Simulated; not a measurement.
# AlNH (doublet): correlated methods under varied settings at scale of all distances = 2.002

Aim: run AlNH (doublet) at one geometry under a spread of methods and options, and see what each costs and gives.

Program: an electronic-structure code, Gaussian basis. Level of theory: the settings change from run to run. These are calculated values, not measurements.

16 further runs of the same task are left out: 5 for a known fault of the program, 10 that didn't finish, 1 set aside as unsound or not needed.

## Step 1: The system

The geometry derives from a PBE0/def2-TZVP stationary point (not a proven minimum). All distances are scaled together.

3 atoms, charge 0, spin multiplicity 2.

Atoms are counted from 1 here; the program's logs count them from 0.

No contacts short enough for the rule that draws bonds.

## Step 2: NEVPT4(SD)(7,4)/6-31G

Contents of in.yaml:

```yaml
crystal:
  periodic: [false, false, false]
  atoms:
    - {symbol: Al, position_ang: [0.000000, 0.065418, 1.274324]}
    - {symbol: N, position_ang: [0.000000, -0.213535, -2.192800]}
    - {symbol: H, position_ang: [0.000000, 1.216187, -3.640416]}
basis:
  gaussian: {orbitals: 6-31G, point_charges: [{charge: 1.00, position_ang: [3.954, 0.673, -0.739]}]}
magnetization: {spin_polarized: false, initial_magnetization: 1}
correlation: {method: fic_nevpt4_sd, electrons: outside_noble_gas, active_space: {window: {electrons: 7, orbitals: 4}}}
```

Run with:

```console
$ dft run in.yaml --threads 1 --pin off --events-out ev --progress --plain --max-ram 2393MiB
```

The log of the run (excerpt; [...] marks lines left out):

```text
Functional definition: HF
  name "HF"
  cite "Fock, Z. Phys. 61, 126 (1930) doi:10.1007/BF01340294"
  parent pbe
[...]
302 factors; integrals over basis functions are off by at most 2.4e-4 eV
[...]
mean field -8069.93267706 eV, -296.5645558850 hartree, gradient 1.9e-6 eV, S^2 0.750000; 19 other end points of the search recorded, 0 dependent functions left out
reference -8069.93267706 eV, -296.5645558850 hartree; 11, 10 occupied and 13, 14 virtual orbitals, 302 factors
state -8069.93267706 eV, -296.5645558850 hartree
state -8069.93267706 eV, -296.5645558850 hartree; corrected -8074.68140537 eV, -296.7390684318 hartree
state -8069.27821676 eV, -296.5405049128 hartree
state -8069.27821676 eV, -296.5405049128 hartree; corrected -8073.68886054 eV, -296.7025930821 hartree
state -8069.93267706 eV, -296.5645558850 hartree; corrected -8074.68140537 eV, -296.7390684318 hartree
WARN: 3 active orbitals are nearly empty or full. The corrections depend on them more than the energy does, and are more stable in an active space without them
Total energy: -8074.68140537 eV, -296.7390684318 hartree
```

Wall time 1.3 s (1 thread of Arm Neoverse V1, shared host).

From the report: 4 determinants; active occupations 2.00, 2.00, 2.00, 1.00. The report marks this result as in doubt.

## Step 3: MRCISD+Q(5,7)/6-31G

Contents of in.yaml:

```yaml
crystal:
  periodic: [false, false, false]
  atoms:
    - {symbol: Al, position_ang: [0.000000, 0.065418, 1.274324]}
    - {symbol: N, position_ang: [0.000000, -0.213535, -2.192800]}
    - {symbol: H, position_ang: [0.000000, 1.216187, -3.640416]}
basis:
  gaussian: {orbitals: 6-31G}
magnetization: {spin_polarized: false, initial_magnetization: 1}
correlation: {method: fic_mrcisd_q, electrons: outside_noble_gas, active_space: {window: {electrons: 5, orbitals: 7}, states: [{multiplicity: 2, weights: [1, 1]}, {multiplicity: 4, weights: [1]}]}}
```

Same command.

The log of the run:

```text
Functional definition: HF
  name "HF"
  cite "Fock, Z. Phys. 61, 126 (1930) doi:10.1007/BF01340294"
  parent pbe
  exchange = exact_x
  correlation = 0
495 factors; integrals over basis functions are off by at most 8.1e-8 eV
mean field evaluation 1: about -8066.0689 eV, gradient 2.9e1 eV
mean field evaluation 2: about -8066.0812 eV, gradient 2.9e1 eV
mean field evaluation 4: about -8067.2367 eV, gradient 1.9e1 eV
mean field evaluation 8: about -8068.8609 eV, gradient 9.0e-1 eV
mean field evaluation 16: about -8068.8622 eV, gradient 2.6e-6 eV
mean field evaluation 32: about -8068.9912 eV, gradient 4.8e-4 eV
mean field evaluation 64: about -8068.8185 eV, gradient 1.3e-3 eV
mean field evaluation 96: about -8061.8379 eV, gradient 3.4e1 eV
mean field evaluation 128: about -8063.2522 eV, gradient 3.1e1 eV
mean field evaluation 160: about -8069.2484 eV, gradient 8.9e-2 eV
mean field evaluation 192: about -8068.7024 eV, gradient 4.6e-1 eV
mean field evaluation 224: about -8068.8410 eV, gradient 2.0e-1 eV
mean field evaluation 256: about -8068.9924 eV, gradient 2.9e-1 eV
mean field evaluation 288: about -8068.8649 eV, gradient 3.5e0 eV
mean field evaluation 320: about -8068.3266 eV, gradient 6.7e0 eV
mean field evaluation 352: about -8069.5546 eV, gradient 9.3e-4 eV
mean field evaluation 384: about -8069.1066 eV, gradient 2.7e-1 eV
mean field -8069.90940357 eV, -296.5637006002 hartree, gradient 2.4e-6 eV, S^2 0.750000; 20 other end points of the search recorded, 0 dependent functions left out
[... 1 line left out ...]
state -8074.88357276 eV, -296.7464979464 hartree
state -8074.83569407 eV, -296.7447384370 hartree
contracted CI cycle   1: correlation 0.00000000 eV, 0.0000000000 hartree, residual 9.22e0 eV
contracted CI cycle   2: correlation -1.73391198 eV, -0.0637200900 hartree, residual 1.91e0 eV
contracted CI cycle   3: correlation -1.82809627 eV, -0.0671812988 hartree, residual 5.71e-1 eV
contracted CI cycle   4: correlation -1.83638551 eV, -0.0674859229 hartree, residual 2.13e-1 eV
contracted CI cycle   5: correlation -1.83750867 eV, -0.0675271983 hartree, residual 7.11e-2 eV
contracted CI cycle   6: correlation -1.83762767 eV, -0.0675315713 hartree, residual 3.01e-2 eV
contracted CI cycle   7: correlation -1.83765401 eV, -0.0675325393 hartree, residual 1.23e-2 eV
contracted CI cycle   8: correlation -1.83766078 eV, -0.0675327880 hartree, residual 9.50e-3 eV
contracted CI cycle   9: correlation -1.83766517 eV, -0.0675329495 hartree, residual 7.24e-3 eV
contracted CI cycle  10: correlation -1.83766662 eV, -0.0675330026 hartree, residual 3.09e-3 eV
contracted CI cycle  11: correlation -1.83766680 eV, -0.0675330095 hartree, residual 1.08e-3 eV
state -8074.88357276 eV, -296.7464979464 hartree; corrected -8076.83850424 eV, -296.8183403529 hartree
contracted CI cycle   1: correlation 0.00000000 eV, 0.0000000000 hartree, residual 9.12e0 eV
contracted CI cycle   2: correlation -1.69884399 eV, -0.0624313649 hartree, residual 1.88e0 eV
contracted CI cycle   3: correlation -1.79090315 eV, -0.0658144769 hartree, residual 5.70e-1 eV
contracted CI cycle   4: correlation -1.79843672 eV, -0.0660913306 hartree, residual 2.35e-1 eV
contracted CI cycle   5: correlation -1.79977751 eV, -0.0661406037 hartree, residual 8.06e-2 eV
contracted CI cycle   6: correlation -1.79992516 eV, -0.0661460296 hartree, residual 3.02e-2 eV
contracted CI cycle   7: correlation -1.79994602 eV, -0.0661467963 hartree, residual 1.10e-2 eV
contracted CI cycle   8: correlation -1.79994849 eV, -0.0661468869 hartree, residual 3.14e-3 eV
contracted CI cycle   9: correlation -1.79994871 eV, -0.0661468952 hartree, residual 1.02e-3 eV
state -8074.83569407 eV, -296.7447384370 hartree; corrected -8076.74815378 eV, -296.8150200348 hartree
state -8074.81645493 eV, -296.7440314114 hartree
contracted CI cycle   1: correlation 0.00000000 eV, 0.0000000000 hartree, residual 9.10e0 eV
contracted CI cycle   2: correlation -1.69105962 eV, -0.0621452949 hartree, residual 1.86e0 eV
[... 266 lines left out ...]
contracted CI cycle  63: correlation -1.97673902 eV, -0.0726438189 hartree, residual 1.36e-2 eV
contracted CI cycle  64: correlation -1.97674959 eV, -0.0726442075 hartree, residual 1.17e-2 eV
contracted CI cycle  65: correlation -1.97676226 eV, -0.0726446731 hartree, residual 1.90e-2 eV
contracted CI cycle  66: correlation -1.97710384 eV, -0.0726572259 hartree, residual 3.02e-1 eV
contracted CI cycle  67: correlation -1.97671371 eV, -0.0726428889 hartree, residual 2.28e-2 eV
contracted CI cycle  68: correlation -1.97672798 eV, -0.0726434134 hartree, residual 1.04e-2 eV
contracted CI cycle  69: correlation -1.97673183 eV, -0.0726435548 hartree, residual 6.33e-3 eV
contracted CI cycle  70: correlation -1.97673367 eV, -0.0726436224 hartree, residual 4.95e-3 eV
contracted CI cycle  71: correlation -1.97673530 eV, -0.0726436823 hartree, residual 5.32e-3 eV
contracted CI cycle  72: correlation -1.97673793 eV, -0.0726437792 hartree, residual 7.98e-3 eV
contracted CI cycle  73: correlation -1.97675741 eV, -0.0726444950 hartree, residual 4.14e-2 eV
contracted CI cycle  74: correlation -1.97672745 eV, -0.0726433939 hartree, residual 1.22e-2 eV
contracted CI cycle  75: correlation -1.97673127 eV, -0.0726435344 hartree, residual 5.40e-3 eV
contracted CI cycle  76: correlation -1.97673231 eV, -0.0726435724 hartree, residual 3.30e-3 eV
contracted CI cycle  77: correlation -1.97673281 eV, -0.0726435908 hartree, residual 2.54e-3 eV
contracted CI cycle  78: correlation -1.97673313 eV, -0.0726436025 hartree, residual 2.08e-3 eV
contracted CI cycle  79: correlation -1.97673346 eV, -0.0726436147 hartree, residual 2.72e-3 eV
contracted CI cycle  80: correlation -1.97673465 eV, -0.0726436584 hartree, residual 7.28e-3 eV
contracted CI cycle  81: correlation -1.97673040 eV, -0.0726435024 hartree, residual 1.03e-2 eV
contracted CI cycle  82: correlation -1.97673224 eV, -0.0726435701 hartree, residual 3.13e-3 eV
contracted CI cycle  83: correlation -1.97673258 eV, -0.0726435826 hartree, residual 1.76e-3 eV
contracted CI cycle  84: correlation -1.97673271 eV, -0.0726435871 hartree, residual 1.17e-3 eV
contracted CI cycle  85: correlation -1.97673277 eV, -0.0726435895 hartree, residual 9.05e-4 eV
contracted CI cycle  86: correlation -1.97673283 eV, -0.0726435916 hartree, residual 1.05e-3 eV
contracted CI cycle  87: correlation -1.97673298 eV, -0.0726435972 hartree, residual 2.42e-3 eV
contracted CI cycle  88: correlation -1.97673213 eV, -0.0726435660 hartree, residual 5.67e-3 eV
contracted CI cycle  89: correlation -1.97673259 eV, -0.0726435827 hartree, residual 1.44e-3 eV
contracted CI cycle  90: correlation -1.97673266 eV, -0.0726435853 hartree, residual 9.12e-4 eV
contracted CI cycle  91: correlation -1.97673270 eV, -0.0726435867 hartree, residual 6.65e-4 eV
contracted CI cycle  92: correlation -1.97673272 eV, -0.0726435874 hartree, residual 4.76e-4 eV
contracted CI cycle  93: correlation -1.97673273 eV, -0.0726435879 hartree, residual 4.42e-4 eV
contracted CI cycle  94: correlation -1.97673274 eV, -0.0726435885 hartree, residual 6.41e-4 eV
contracted CI cycle  95: correlation -1.97673287 eV, -0.0726435931 hartree, residual 3.41e-3 eV
contracted CI cycle  96: correlation -1.97673267 eV, -0.0726435857 hartree, residual 9.77e-4 eV
contracted CI cycle  97: correlation -1.97673269 eV, -0.0726435866 hartree, residual 4.41e-4 eV
contracted CI cycle  98: correlation -1.97673270 eV, -0.0726435869 hartree, residual 3.27e-4 eV
contracted CI cycle  99: correlation -1.97673271 eV, -0.0726435871 hartree, residual 2.32e-4 eV
contracted CI cycle 100: correlation -1.97673271 eV, -0.0726435872 hartree, residual 2.11e-4 eV
contracted CI cycle 101: correlation -1.97673271 eV, -0.0726435873 hartree, residual 2.65e-4 eV
contracted CI cycle 102: correlation -1.97673272 eV, -0.0726435877 hartree, residual 6.06e-4 eV
contracted CI cycle 103: correlation -1.97673268 eV, -0.0726435860 hartree, residual 1.28e-3 eV
contracted CI cycle 104: correlation -1.97673270 eV, -0.0726435869 hartree, residual 3.28e-4 eV
contracted CI cycle 105: correlation -1.97673271 eV, -0.0726435870 hartree, residual 1.90e-4 eV
contracted CI cycle 106: correlation -1.97673271 eV, -0.0726435871 hartree, residual 1.21e-4 eV
contracted CI cycle 107: correlation -1.97673271 eV, -0.0726435871 hartree, residual 9.39e-5 eV
state -8071.51106794 eV, -296.6225606801 hartree; corrected -8073.68638842 eV, -296.7025022334 hartree
state -8074.88357276 eV, -296.7464979464 hartree; corrected -8076.83850424 eV, -296.8183403529 hartree
state -8074.83569407 eV, -296.7447384370 hartree; corrected -8076.74815378 eV, -296.8150200348 hartree
state -8074.81645493 eV, -296.7440314114 hartree; corrected -8076.71710492 eV, -296.8138790102 hartree
the orbitals are reached from a further start. From the first start the search ends at -8074.80222518 eV, -296.7435084779 hartree
Total energy: -8076.76792098 eV, -296.8157464660 hartree
```

Wall time 26 s (1 thread of Arm Neoverse V1, shared host).

From the report: 363 determinants; active occupations (of the averaged states) 1.51, 1.04, 1.01, 0.66, 0.51, 0.28, 0.00.

## Step 4: CCSD on ROHF/6-31G

Contents of in.yaml:

```yaml
crystal:
  periodic: [false, false, false]
  atoms:
    - {symbol: Al, position_ang: [0.000000, 0.065418, 1.274324]}
    - {symbol: N, position_ang: [0.000000, -0.213535, -2.192800]}
    - {symbol: H, position_ang: [0.000000, 1.216187, -3.640416]}
basis:
  gaussian: {orbitals: 6-31G}
magnetization: {spin_polarized: false, initial_magnetization: 1}
correlation: {method: ccsd, electrons: outside_noble_gas}
```

Same command.

The log of the run (excerpt; [...] marks lines left out):

```text
Functional definition: HF
  name "HF"
  cite "Fock, Z. Phys. 61, 126 (1930) doi:10.1007/BF01340294"
  parent pbe
[...]
302 factors; integrals over basis functions are off by at most 2.4e-4 eV
[...]
mean field -8069.90933574 eV, -296.5636981075 hartree, gradient 1.4e-6 eV, S^2 0.750000; 21 other end points of the search recorded, 0 dependent functions left out
[...]
determinant -8069.90933574 eV, -296.5636981075 hartree, with singles and doubles -8075.77420027 eV, -296.7792279034 hartree
determinant -8069.55450718 eV, -296.5506583983 hartree, with singles and doubles -8074.24886382 eV, -296.7231728229 hartree
determinant -8069.24842152 eV, -296.5394099579 hartree, with singles and doubles -8073.62762339 eV, -296.7003426584 hartree
determinant -8068.99109640 eV, -296.5299534341 hartree, with singles and doubles -8074.35003565 eV, -296.7268908193 hartree
[...]
determinant -8068.63339130 eV, -296.5168080143 hartree, with singles and doubles -8073.64162381 eV, -296.7008571641 hartree
determinant -8066.59910404 eV, -296.4420493363 hartree, with singles and doubles -8072.02933852 eV, -296.6416067724 hartree
unrestricted determinant -8074.63197455 eV, -296.7372518827 hartree, S^2 2.6398
6 core orbitals not correlated: weight in the atoms' cores, before any rotation towards them, 1.000 or more for the frozen orbitals, at most 0.000 for the correlated occupied ones
reference -8069.90933574 eV, -296.5636981075 hartree; 5, 4 occupied and 13, 14 virtual orbitals, 302 factors
second order -3.85213447 eV of doubles, -0.02109865 eV of singles
cycle   1  -5.95620491 eV  change   -9.1e-2 eV  update   7.4e-2
[...]
cycle  50  -6.55863866 eV  change    1.1e-6 eV  update   3.7e-6
WARN: the results are in doubt because among natural orbitals the method converges to other amplitudes
Total energy: -8076.46797440 eV, -296.8047236325 hartree
In doubt: among natural orbitals the method converges to other amplitudes
```

Run time: 3.3 s. Hardware: 1 thread of Arm Neoverse V1, shared host.

From the report: correlation -6.5586 eV; T1 0.287; largest double amplitude 0.35. Mind the lines of doubt at the end of the log.

## Step 5: CASSCF(3,4)/6-31G*

Edit in.yaml of step 4 so:

```diff
@@ -7,4 +7,6 @@
 basis:
-  gaussian: {orbitals: 6-31G}
+  gaussian: {orbitals: "6-31G*"}
 magnetization: {spin_polarized: false, initial_magnetization: 1}
-correlation: {method: ccsd, electrons: outside_noble_gas}
+correlation: {active_space: {window: {electrons: 3, orbitals: 4}}}
+accuracy: high
+output: {forces: true}
```

Launched as before.

The log of the run (excerpt; [...] marks lines left out):

```text
Functional definition: HF
  name "HF"
  cite "Fock, Z. Phys. 61, 126 (1930) doi:10.1007/BF01340294"
  parent pbe
[...]
602 factors; integrals over basis functions are off by at most 3.0e-9 eV
[...]
mean field -8069.99372808 eV, -296.5667994686 hartree, gradient 1.8e-8 eV, S^2 0.750000; 15 other end points of the search recorded, 0 dependent functions left out
reference -8069.99372808 eV, -296.5667994686 hartree; 11, 10 occupied and 25, 26 virtual orbitals, 602 factors
state -8072.39991285 eV, -296.6552251280 hartree
[...]
Total energy: -8072.39991285 eV, -296.6552251280 hartree
Atom 0 at     0.000000     0.065418     1.274324 Å, force    -0.000000     0.019915    -1.743451 eV/Å
Atom 1 at     0.000000    -0.213535    -2.192800 Å, force     0.000000     0.648579     0.678132 eV/Å
Atom 2 at     0.000000     1.216187    -3.640416 Å, force    -0.000000    -0.668493     1.065318 eV/Å
Dipole moment:     0.000000     0.080854     1.720197 e Å
```

Wall time 4.6 s (1 thread of Arm Neoverse V1, shared host).

From the report: 24 determinants; active occupations 1.55, 1.00, 0.45, 0.00.

## Step 6: NEVPT2(1,2)/STO-3G

Contents of in.yaml:

```yaml
crystal:
  periodic: [false, false, false]
  atoms:
    - {symbol: Al, position_ang: [0.000000, 0.065418, 1.274324]}
    - {symbol: N, position_ang: [0.000000, -0.213535, -2.192800]}
    - {symbol: H, position_ang: [0.000000, 1.216187, -3.640416]}
basis:
  gaussian: {orbitals: STO-3G, point_charges: [{charge: 0.50, position_ang: [3.020, 0.397, -0.790]}]}
magnetization: {spin_polarized: false, initial_magnetization: 1}
correlation: {method: sc_nevpt2, electrons: outside_noble_gas, active_space: {window: {electrons: 1, orbitals: 2}}}
scf: {lower_state_search: off}
```

Launched as before.

The log of the run (excerpt; [...] marks lines left out):

```text
Functional definition: HF
  name "HF"
  cite "Fock, Z. Phys. 61, 126 (1930) doi:10.1007/BF01340294"
  parent pbe
[...]
163 factors; integrals over basis functions are off by at most 1.5e-5 eV
[...]
mean field -7968.64071180 eV, -292.8421448198 hartree, gradient 2.9e-6 eV, S^2 0.750000; 0 other end points of the search recorded, 0 dependent functions left out
reference -7968.64071180 eV, -292.8421448198 hartree; 11, 10 occupied and 4, 5 virtual orbitals, 163 factors
state -7968.64071180 eV, -292.8421448198 hartree
state -7968.64071180 eV, -292.8421448198 hartree; corrected -7970.61051699 eV, -292.9145338254 hartree
WARN: 1 active orbitals are nearly empty or full. The corrections depend on them more than the energy does, and are more stable in an active space without them
Total energy: -7970.61051699 eV, -292.9145338254 hartree
Checks for a lower state left out: stability, starts, cluster_reference, orbital_swaps, neighbouring_geometries, increment
```

Run time: 0.12 s. Hardware: 1 thread of Arm Neoverse V1, shared host.

From the report: 2 determinants; active occupations 1.00, 0.00. The report marks this result as in doubt.

## Step 7: All runs side by side

Where basis and cores are those of an earlier FCI/6-31G run (-8076.8340 eV), and the state is the same kind, the miss against it is given. † marks a result that the program doubts.

```tsv
level	correlated	functions	energy (eV)	from FCI (meV)	time
NEVPT4(SD)(7,4)/6-31G (beside a point charge) †	outside noble gas	24	-8074.6814		1.3 s
MRCISD+Q(5,7)/6-31G (mean of several states)	outside noble gas	24	-8076.7679		26 s
CCSD on ROHF/6-31G †	outside noble gas	24	-8076.4680	366.0	3.3 s
CASSCF(3,4)/6-31G*		36	-8072.3999		4.6 s
NEVPT2(1,2)/STO-3G (beside a point charge) †	outside noble gas	15	-7970.6105		0.12 s
```

## Step 8: Summary of results

| quantity | value |
| --- | --- |
| runs | 5 |
| quickest | NEVPT2(1,2)/STO-3G (beside a point charge) †, 0.12 s |
| slowest | MRCISD+Q(5,7)/6-31G (mean of several states), 26 s |

What this shows: Total energies in different bases, with other cores or another treatment of relativity can't be set against each other. MRCISD+Q(5,7)/6-31G (mean of several states) took 213 times as long as NEVPT2(1,2)/STO-3G (beside a point charge) †; the jobs differ in more than the method.
